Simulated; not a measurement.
# SiNH₂ (quartet): SPW92, PBE, r2SCAN, PBE0, B3LYP, wB97X-V over vertical spin and charge gaps and displaced geometries, cc-pVDZ

Aim: run SiNH₂ (quartet) with these functionals over vertical spin and charge gaps and displaced geometries, and hold them against the top wave-function level at the same points.

The runs use an electronic-structure code, Gaussian basis; cc-pVDZ, all electrons in the functionals.

To be run: SPW92, PBE, r2SCAN, PBE0, B3LYP, wB97X-V, at charge 0, quartet; charge 0, doublet; charge 0, sextet; charge 1, triplet; charge 1, quintet; displaced geometry v1; displaced geometry v2 (not every functional at every point).

20 further runs of the same task are left out: 2 for a known fault of the program, 6 that didn't finish, 12 set aside as unsound or not needed. Runs told in other sessions of the task aren't counted.

### Step 1. What is computed

The geometry is a PBE0/def2-TZVP stationary point (not a proven minimum).

4 atoms, charge 0, spin multiplicity 4.

Atoms are counted from 1 here; the program's logs count them from 0.

Bond lengths: Si1–N2 1.726 Å, N2–H3 1.004 Å, N2–H4 1.004 Å. Angles: Si1–N2–H3 121.8°, Si1–N2–H4 121.8°, H3–N2–H4 116.4°.

Geometry (Å):

```xyz
4
charge 0, multiplicity 4
Si    0.00000    0.00000    0.65117
N     0.00000    0.00000   -1.07484
H     0.00000   -0.85281   -1.60399
H     0.00000    0.85281   -1.60399
```

No dispersion term is added; wB97X-V holds VV10 nonlocal correlation. B3LYP takes the VWN-RPA correlation.

The geometry shown and the zero of energy belong to the point charge 0, quartet. The yardstick, UCCSDT(Q), and other wave-function levels (R restricted, U unrestricted, valence and pair active spaces) come from earlier runs.

### Step 2. SPW92, charge 0, quartet

The input, in.yaml:

```yaml
crystal:
  periodic: [false, false, false]
  atoms:
    - {symbol: Si, position_ang: [0.000000, 0.000000, 0.651167]}
    - {symbol: N, position_ang: [0.000000, 0.000000, -1.074836]}
    - {symbol: H, position_ang: [0.000000, -0.852806, -1.603987]}
    - {symbol: H, position_ang: [0.000000, 0.852806, -1.603987]}
basis:
  gaussian: {orbitals: cc-pVDZ}
magnetization: {spin_polarized: true, initial_magnetization: 3}
hamiltonian: {xc: {name: SPW92}}
```

Started as:

```bash
> dft run in.yaml --threads 1 --pin off --events-out ev --progress --plain --max-ram 2393MiB
```

The log of the run, shortened:

```text
Functional definition: SPW92
  name "SPW92"
  cite "Dirac, Proc. Camb. Phil. Soc. 26, 376 (1930) doi:10.1017/S0305004100016108"
  cite "Slater, Phys. Rev. 81, 385 (1951) doi:10.1103/PhysRev.81.385"
  cite "Perdew & Wang, Phys. Rev. B 45, 13244 (1992) doi:10.1103/PhysRevB.45.13244"
[...]
552 factors; their error is unknown
[...]
mean field -9350.93151342 eV, -343.6403948290 hartree, gradient 1.9e-5 eV, S^2 3.750909; 4 other end points of the search recorded, 0 dependent functions left out
reference -9350.93153632 eV, -343.6403956708 hartree; 13, 10 occupied and 29, 32 virtual orbitals, 552 factors
Total energy: -9350.93153632 eV, -343.6403956708 hartree
```

It took 0.72 s on 1 thread of Arm Neoverse V2, shared host.

From the report: ⟨S²⟩ of the determinant 3.751 (pure quartet: 3.75).

### Step 3. SPW92, charge 1, triplet

Edit in.yaml of step 2 so:

```diff
@@ -9,3 +9,4 @@
   gaussian: {orbitals: cc-pVDZ}
-magnetization: {spin_polarized: true, initial_magnetization: 3}
+total_charge: 1
+magnetization: {spin_polarized: true, initial_magnetization: 2}
 hamiltonian: {xc: {name: SPW92}}
```

Same command.

The log of the run, shortened:

```text
Functional definition: SPW92
  name "SPW92"
  cite "Dirac, Proc. Camb. Phil. Soc. 26, 376 (1930) doi:10.1017/S0305004100016108"
  cite "Slater, Phys. Rev. 81, 385 (1951) doi:10.1103/PhysRev.81.385"
  cite "Perdew & Wang, Phys. Rev. B 45, 13244 (1992) doi:10.1103/PhysRevB.45.13244"
[...]
552 factors; their error is unknown
[...]
mean field -9344.30704990 eV, -343.3969502849 hartree, gradient 3.8e-6 eV, S^2 2.010409; 10 other end points of the search recorded, 0 dependent functions left out
reference -9344.30707406 eV, -343.3969511729 hartree; 12, 10 occupied and 30, 32 virtual orbitals, 552 factors
Total energy: -9344.30707406 eV, -343.3969511729 hartree
```

It took 1.7 s on 1 thread of Arm Neoverse V2, shared host.

From the report: ⟨S²⟩ of the determinant 2.010 (pure triplet: 2.00).

From charge 0, quartet: +152.8 kcal/mol.

### Step 4. SPW92, displaced geometry v2

The input, in.yaml:

```yaml
crystal:
  periodic: [false, false, false]
  atoms:
    - {symbol: Si, position_ang: [0.054491, -0.000297, 0.646913]}
    - {symbol: N, position_ang: [-0.110383, 0.008077, -1.067496]}
    - {symbol: H, position_ang: [-0.033763, -0.877153, -1.604827]}
    - {symbol: H, position_ang: [0.049346, 0.773189, -1.586613]}
basis:
  gaussian: {orbitals: cc-pVDZ}
magnetization: {spin_polarized: true, initial_magnetization: 3}
hamiltonian: {xc: {name: SPW92}}
```

Launched as before.

The log of the run, shortened:

```text
Functional definition: SPW92
  name "SPW92"
  cite "Dirac, Proc. Camb. Phil. Soc. 26, 376 (1930) doi:10.1017/S0305004100016108"
  cite "Slater, Phys. Rev. 81, 385 (1951) doi:10.1103/PhysRev.81.385"
  cite "Perdew & Wang, Phys. Rev. B 45, 13244 (1992) doi:10.1103/PhysRevB.45.13244"
[...]
552 factors; their error is unknown
[...]
mean field -9350.80513435 eV, -343.6357504839 hartree, gradient 2.7e-5 eV, S^2 3.751306; 3 other end points of the search recorded, 0 dependent functions left out
reference -9350.80515703 eV, -343.6357513176 hartree; 13, 10 occupied and 29, 32 virtual orbitals, 552 factors
Total energy: -9350.80515703 eV, -343.6357513176 hartree
```

It took 0.51 s on 1 thread of Arm Neoverse V2, shared host.

From the report: ⟨S²⟩ of the determinant 3.751 (pure quartet: 3.75).

From charge 0, quartet: +2.9 kcal/mol.

### Step 5. PBE, charge 0, quartet

The input, in.yaml:

```yaml
crystal:
  periodic: [false, false, false]
  atoms:
    - {symbol: Si, position_ang: [0.000000, 0.000000, 0.651167]}
    - {symbol: N, position_ang: [0.000000, 0.000000, -1.074836]}
    - {symbol: H, position_ang: [0.000000, -0.852806, -1.603987]}
    - {symbol: H, position_ang: [0.000000, 0.852806, -1.603987]}
basis:
  gaussian: {orbitals: cc-pVDZ}
magnetization: {spin_polarized: true, initial_magnetization: 3}
hamiltonian: {xc: {name: PBE}}
output: {orbitals: {seedname: orbitals}}
```

Launched as before.

The log of the run, shortened:

```text
Functional definition: PBE
  name "PBE"
  cite "Perdew, Burke & Ernzerhof, Phys. Rev. Lett. 77, 3865 (1996) doi:10.1103/PhysRevLett.77.3865"
  parent pbe
[...]
552 factors; their error is unknown
[...]
mean field -9389.45368685 eV, -345.0560585916 hartree, gradient 2.2e-5 eV, S^2 3.750999; 4 other end points of the search recorded, 0 dependent functions left out
reference -9389.45371438 eV, -345.0560596031 hartree; 13, 10 occupied and 29, 32 virtual orbitals, 552 factors
Total energy: -9389.45371438 eV, -345.0560596031 hartree
```

Run time: 1.7 s. Hardware: 1 thread of Arm Neoverse V2, shared host.

From the report: ⟨S²⟩ of the determinant 3.751 (pure quartet: 3.75).

### Step 6. PBE, charge 0, doublet

Edit in.yaml of step 5 so:

```diff
@@ -9,3 +9,3 @@
   gaussian: {orbitals: cc-pVDZ}
-magnetization: {spin_polarized: true, initial_magnetization: 3}
+magnetization: {spin_polarized: true, initial_magnetization: 1}
 hamiltonian: {xc: {name: PBE}}
```

Launched as before.

The log of the run, shortened:

```text
Functional definition: PBE
  name "PBE"
  cite "Perdew, Burke & Ernzerhof, Phys. Rev. Lett. 77, 3865 (1996) doi:10.1103/PhysRevLett.77.3865"
  parent pbe
[...]
552 factors; their error is unknown
[...]
mean field -9392.99689243 eV, -345.1862689949 hartree, gradient 1.2e-5 eV, S^2 0.755722; 5 other end points of the search recorded, 0 dependent functions left out
reference -9392.99692019 eV, -345.1862700150 hartree; 12, 11 occupied and 30, 31 virtual orbitals, 552 factors
Total energy: -9392.99692019 eV, -345.1862700150 hartree
```

It took 1.5 s on 1 thread of Arm Neoverse V2, shared host.

From the report: ⟨S²⟩ of the determinant 0.756 (pure doublet: 0.75).

From charge 0, quartet: -81.7 kcal/mol.

### Step 7. PBE, charge 0, sextet

Edit in.yaml of step 6 so:

```diff
@@ -9,3 +9,3 @@
   gaussian: {orbitals: cc-pVDZ}
-magnetization: {spin_polarized: true, initial_magnetization: 1}
+magnetization: {spin_polarized: true, initial_magnetization: 5}
 hamiltonian: {xc: {name: PBE}}
```

The command is unchanged.

The log of the run, shortened:

```text
Functional definition: PBE
  name "PBE"
  cite "Perdew, Burke & Ernzerhof, Phys. Rev. Lett. 77, 3865 (1996) doi:10.1103/PhysRevLett.77.3865"
  parent pbe
[...]
552 factors; their error is unknown
[...]
mean field -9383.19912987 eV, -344.8262078618 hartree, gradient 2.0e-5 eV, S^2 8.751686; 0 other end points of the search recorded, 0 dependent functions left out
reference -9383.19916018 eV, -344.8262089759 hartree; 14, 9 occupied and 28, 33 virtual orbitals, 552 factors
Total energy: -9383.19916018 eV, -344.8262089759 hartree
```

It took 0.75 s on 1 thread of Arm Neoverse V2, shared host.

From the report: ⟨S²⟩ of the determinant 8.752 (pure sextet: 8.75).

From charge 0, quartet: +144.2 kcal/mol.

### Step 8. PBE, charge 1, triplet

Edit in.yaml of step 7 so:

```diff
@@ -9,3 +9,4 @@
   gaussian: {orbitals: cc-pVDZ}
-magnetization: {spin_polarized: true, initial_magnetization: 5}
+total_charge: 1
+magnetization: {spin_polarized: true, initial_magnetization: 2}
 hamiltonian: {xc: {name: PBE}}
```

Launched as before.

The log of the run, shortened:

```text
Functional definition: PBE
  name "PBE"
  cite "Perdew, Burke & Ernzerhof, Phys. Rev. Lett. 77, 3865 (1996) doi:10.1103/PhysRevLett.77.3865"
  parent pbe
[...]
552 factors; their error is unknown
[...]
mean field -9382.84830135 eV, -344.8133151517 hartree, gradient 1.0e-5 eV, S^2 2.014422; 12 other end points of the search recorded, 0 dependent functions left out
reference -9382.84832996 eV, -344.8133162032 hartree; 12, 10 occupied and 30, 32 virtual orbitals, 552 factors
Total energy: -9382.84832996 eV, -344.8133162032 hartree
```

It took 3.9 s on 1 thread of Arm Neoverse V2, shared host.

From the report: ⟨S²⟩ of the determinant 2.014 (pure triplet: 2.00).

From charge 0, quartet: +152.3 kcal/mol.

### Step 9. PBE, charge 1, quintet

Edit in.yaml of step 8 so:

```diff
@@ -10,3 +10,3 @@
 total_charge: 1
-magnetization: {spin_polarized: true, initial_magnetization: 2}
+magnetization: {spin_polarized: true, initial_magnetization: 4}
 hamiltonian: {xc: {name: PBE}}
```

The command is unchanged.

The log of the run, shortened:

```text
Functional definition: PBE
  name "PBE"
  cite "Perdew, Burke & Ernzerhof, Phys. Rev. Lett. 77, 3865 (1996) doi:10.1103/PhysRevLett.77.3865"
  parent pbe
[...]
552 factors; their error is unknown
[...]
mean field -9378.94662994 eV, -344.6699313721 hartree, gradient 2.5e-5 eV, S^2 6.002485; 0 other end points of the search recorded, 0 dependent functions left out
reference -9378.94665903 eV, -344.6699324409 hartree; 13, 9 occupied and 29, 33 virtual orbitals, 552 factors
Total energy: -9378.94665903 eV, -344.6699324409 hartree
```

It took 0.75 s on 1 thread of Arm Neoverse V2, shared host.

From the report: ⟨S²⟩ of the determinant 6.002 (pure quintet: 6.00).

From charge 0, quartet: +242.3 kcal/mol.

### Step 10. PBE, displaced geometry v1

The input, in.yaml:

```yaml
crystal:
  periodic: [false, false, false]
  atoms:
    - {symbol: Si, position_ang: [0.000459, 0.004589, 0.656485]}
    - {symbol: N, position_ang: [-0.000374, -0.011554, -1.080671]}
    - {symbol: H, position_ang: [0.047590, -0.805050, -1.652435]}
    - {symbol: H, position_ang: [-0.055187, 0.837748, -1.622633]}
basis:
  gaussian: {orbitals: cc-pVDZ}
magnetization: {spin_polarized: true, initial_magnetization: 3}
hamiltonian: {xc: {name: PBE}}
output: {orbitals: {seedname: orbitals}}
```

The command is unchanged.

The log of the run, shortened:

```text
Functional definition: PBE
  name "PBE"
  cite "Perdew, Burke & Ernzerhof, Phys. Rev. Lett. 77, 3865 (1996) doi:10.1103/PhysRevLett.77.3865"
  parent pbe
[...]
552 factors; their error is unknown
[...]
mean field -9389.41443014 eV, -345.0546159341 hartree, gradient 1.2e-5 eV, S^2 3.750999; 3 other end points of the search recorded, 0 dependent functions left out
reference -9389.41445770 eV, -345.0546169467 hartree; 13, 10 occupied and 29, 32 virtual orbitals, 552 factors
Total energy: -9389.41445770 eV, -345.0546169467 hartree
```

Run time: 1.1 s. Hardware: 1 thread of Arm Neoverse V2, shared host.

From the report: ⟨S²⟩ of the determinant 3.751 (pure quartet: 3.75).

From charge 0, quartet: +0.9 kcal/mol.

### Step 11. PBE, displaced geometry v2

The input, in.yaml:

```yaml
crystal:
  periodic: [false, false, false]
  atoms:
    - {symbol: Si, position_ang: [0.054491, -0.000297, 0.646913]}
    - {symbol: N, position_ang: [-0.110383, 0.008077, -1.067496]}
    - {symbol: H, position_ang: [-0.033763, -0.877153, -1.604827]}
    - {symbol: H, position_ang: [0.049346, 0.773189, -1.586613]}
basis:
  gaussian: {orbitals: cc-pVDZ}
magnetization: {spin_polarized: true, initial_magnetization: 3}
hamiltonian: {xc: {name: PBE}}
output: {orbitals: {seedname: orbitals}}
```

Same command.

The log of the run, shortened:

```text
Functional definition: PBE
  name "PBE"
  cite "Perdew, Burke & Ernzerhof, Phys. Rev. Lett. 77, 3865 (1996) doi:10.1103/PhysRevLett.77.3865"
  parent pbe
[...]
552 factors; their error is unknown
[...]
mean field -9389.34035346 eV, -345.0518936662 hartree, gradient 1.8e-5 eV, S^2 3.751609; 3 other end points of the search recorded, 0 dependent functions left out
reference -9389.34038075 eV, -345.0518946690 hartree; 13, 10 occupied and 29, 32 virtual orbitals, 552 factors
Total energy: -9389.34038075 eV, -345.0518946690 hartree
```

It took 0.93 s on 1 thread of Arm Neoverse V2, shared host.

From the report: ⟨S²⟩ of the determinant 3.752 (pure quartet: 3.75).

From charge 0, quartet: +2.6 kcal/mol.

### Step 12. r2SCAN, charge 0, quartet

The input, in.yaml:

```yaml
crystal:
  periodic: [false, false, false]
  atoms:
    - {symbol: Si, position_ang: [0.000000, 0.000000, 0.651167]}
    - {symbol: N, position_ang: [0.000000, 0.000000, -1.074836]}
    - {symbol: H, position_ang: [0.000000, -0.852806, -1.603987]}
    - {symbol: H, position_ang: [0.000000, 0.852806, -1.603987]}
basis:
  gaussian: {orbitals: cc-pVDZ}
magnetization: {spin_polarized: true, initial_magnetization: 3}
hamiltonian: {xc: {name: r2SCAN}}
```

Launched as before.

The log of the run, shortened:

```text
Functional definition: r2SCAN
  name "r2SCAN"
  cite "Furness, Kaplan, Ning, Perdew & Sun, J. Phys. Chem. Lett. 11, 8208 (2020) doi:10.1021/acs.jpclett.0c02405"
  cite "Furness, Kaplan, Ning, Perdew & Sun, J. Phys. Chem. Lett. 11, 9248 (2020) doi:10.1021/acs.jpclett.0c03077"
  parent r2scan
[...]
552 factors; their error is unknown
[...]
mean field -9394.01962363 eV, -345.2238536732 hartree, gradient 7.8e-5 eV, S^2 3.752863; 4 other end points of the search recorded, 0 dependent functions left out
reference -9394.01963264 eV, -345.2238540045 hartree; 13, 10 occupied and 29, 32 virtual orbitals, 552 factors
Total energy: -9394.01963264 eV, -345.2238540045 hartree
```

It took 3.5 s on 1 thread of Arm Neoverse V2, shared host.

From the report: ⟨S²⟩ of the determinant 3.753 (pure quartet: 3.75).

### Step 13. r2SCAN, charge 0, doublet

Edit in.yaml of step 12 so:

```diff
@@ -9,3 +9,3 @@
   gaussian: {orbitals: cc-pVDZ}
-magnetization: {spin_polarized: true, initial_magnetization: 3}
+magnetization: {spin_polarized: true, initial_magnetization: 1}
 hamiltonian: {xc: {name: r2SCAN}}
```

Same command.

The log of the run, shortened:

```text
Functional definition: r2SCAN
  name "r2SCAN"
  cite "Furness, Kaplan, Ning, Perdew & Sun, J. Phys. Chem. Lett. 11, 8208 (2020) doi:10.1021/acs.jpclett.0c02405"
  cite "Furness, Kaplan, Ning, Perdew & Sun, J. Phys. Chem. Lett. 11, 9248 (2020) doi:10.1021/acs.jpclett.0c03077"
  parent r2scan
[...]
552 factors; their error is unknown
[...]
mean field -9397.25193370 eV, -345.3426388772 hartree, gradient 6.8e-5 eV, S^2 0.759259; 4 other end points of the search recorded, 0 dependent functions left out
reference -9397.25194246 eV, -345.3426391994 hartree; 12, 11 occupied and 30, 31 virtual orbitals, 552 factors
Total energy: -9397.25194246 eV, -345.3426391994 hartree
```

Run time: 3.3 s. Hardware: 1 thread of Arm Neoverse V2, shared host.

From the report: ⟨S²⟩ of the determinant 0.759 (pure doublet: 0.75).

From charge 0, quartet: -74.5 kcal/mol.

### Step 14. r2SCAN, charge 0, sextet

Edit in.yaml of step 13 so:

```diff
@@ -9,3 +9,3 @@
   gaussian: {orbitals: cc-pVDZ}
-magnetization: {spin_polarized: true, initial_magnetization: 1}
+magnetization: {spin_polarized: true, initial_magnetization: 5}
 hamiltonian: {xc: {name: r2SCAN}}
```

Launched as before.

The log of the run, shortened:

```text
Functional definition: r2SCAN
  name "r2SCAN"
  cite "Furness, Kaplan, Ning, Perdew & Sun, J. Phys. Chem. Lett. 11, 8208 (2020) doi:10.1021/acs.jpclett.0c02405"
  cite "Furness, Kaplan, Ning, Perdew & Sun, J. Phys. Chem. Lett. 11, 9248 (2020) doi:10.1021/acs.jpclett.0c03077"
  parent r2scan
[...]
552 factors; their error is unknown
[...]
mean field -9387.93005839 eV, -345.0000662781 hartree, gradient 4.7e-5 eV, S^2 8.754161; 0 other end points of the search recorded, 0 dependent functions left out
reference -9387.93006790 eV, -345.0000666277 hartree; 14, 9 occupied and 28, 33 virtual orbitals, 552 factors
Total energy: -9387.93006790 eV, -345.0000666277 hartree
```

Run time: 1.8 s. Hardware: 1 thread of Arm Neoverse V2, shared host.

From the report: ⟨S²⟩ of the determinant 8.754 (pure sextet: 8.75).

From charge 0, quartet: +140.4 kcal/mol.

### Step 15. r2SCAN, charge 1, triplet

Edit in.yaml of step 14 so:

```diff
@@ -9,3 +9,5 @@
   gaussian: {orbitals: cc-pVDZ}
-magnetization: {spin_polarized: true, initial_magnetization: 5}
+total_charge: 1
+magnetization: {spin_polarized: true, initial_magnetization: 2}
 hamiltonian: {xc: {name: r2SCAN}}
+output: {forces: true}
```

Same command.

The log of the run:

```text
Functional definition: r2SCAN
  name "r2SCAN"
  cite "Furness, Kaplan, Ning, Perdew & Sun, J. Phys. Chem. Lett. 11, 8208 (2020) doi:10.1021/acs.jpclett.0c02405"
  cite "Furness, Kaplan, Ning, Perdew & Sun, J. Phys. Chem. Lett. 11, 9248 (2020) doi:10.1021/acs.jpclett.0c03077"
  parent r2scan
  parameter k0 = 0.174
  parameter k1 = 0.065
  parameter a1 = 4.9479
  exchange = r2scan_x(k0 = k0, k1 = k1, a1 = a1)
  correlation = r2scan_c
552 factors; their error is unknown
mean field evaluation 1: about -9367.1502 eV, gradient 6.7e1 eV
mean field evaluation 2: about -9267.6355 eV, gradient 1.2e2 eV
mean field evaluation 4: about -9386.3560 eV, gradient 1.1e1 eV
mean field evaluation 8: about -9387.1926 eV, gradient 1.1e-1 eV
mean field evaluation 16: about -9387.1928 eV, gradient 8.8e-6 eV
mean field evaluation 32: about -9386.4906 eV, gradient 1.4e0 eV
mean field -9387.19279969 eV, -344.9729725207 hartree, gradient 9.1e-6 eV, S^2 2.021700; 9 other end points of the search recorded, 0 dependent functions left out
the calculation of the forces begins
reference -9387.19280915 eV, -344.9729728686 hartree; 12, 10 occupied and 30, 32 virtual orbitals, 552 factors
Total energy: -9387.19280915 eV, -344.9729728686 hartree
Atom 0 at     0.000000     0.000000     0.651167 Å, force     0.000000    -0.000000    -1.534363 eV/Å
Atom 1 at     0.000000     0.000000    -1.074836 Å, force    -0.000000    -0.000000     2.439161 eV/Å
Atom 2 at     0.000000    -0.852806    -1.603987 Å, force     0.000000    -0.849677    -0.452399 eV/Å
Atom 3 at     0.000000     0.852806    -1.603987 Å, force    -0.000000     0.849677    -0.452399 eV/Å
Dipole moment:     0.000000    -0.000000     0.110392 e Å
```

Run time: 8 s. Hardware: 1 thread of Arm Neoverse V2, shared host.

From the report: ⟨S²⟩ of the determinant 2.022 (pure triplet: 2.00).

From charge 0, quartet: +157.4 kcal/mol.

### Step 16. r2SCAN, charge 1, quintet

Edit in.yaml of step 15 so:

```diff
@@ -10,4 +10,3 @@
 total_charge: 1
-magnetization: {spin_polarized: true, initial_magnetization: 2}
+magnetization: {spin_polarized: true, initial_magnetization: 4}
 hamiltonian: {xc: {name: r2SCAN}}
-output: {forces: true}
```

Launched as before.

The log of the run, shortened:

```text
Functional definition: r2SCAN
  name "r2SCAN"
  cite "Furness, Kaplan, Ning, Perdew & Sun, J. Phys. Chem. Lett. 11, 8208 (2020) doi:10.1021/acs.jpclett.0c02405"
  cite "Furness, Kaplan, Ning, Perdew & Sun, J. Phys. Chem. Lett. 11, 9248 (2020) doi:10.1021/acs.jpclett.0c03077"
  parent r2scan
[...]
552 factors; their error is unknown
[...]
mean field -9383.73401782 eV, -344.8458646314 hartree, gradient 3.2e-5 eV, S^2 6.004671; 0 other end points of the search recorded, 0 dependent functions left out
reference -9383.73402699 eV, -344.8458649684 hartree; 13, 9 occupied and 29, 33 virtual orbitals, 552 factors
Total energy: -9383.73402699 eV, -344.8458649684 hartree
```

It took 1.9 s on 1 thread of Arm Neoverse V2, shared host.

From the report: ⟨S²⟩ of the determinant 6.005 (pure quintet: 6.00).

From charge 0, quartet: +237.2 kcal/mol.

[end of part 1 of 3]
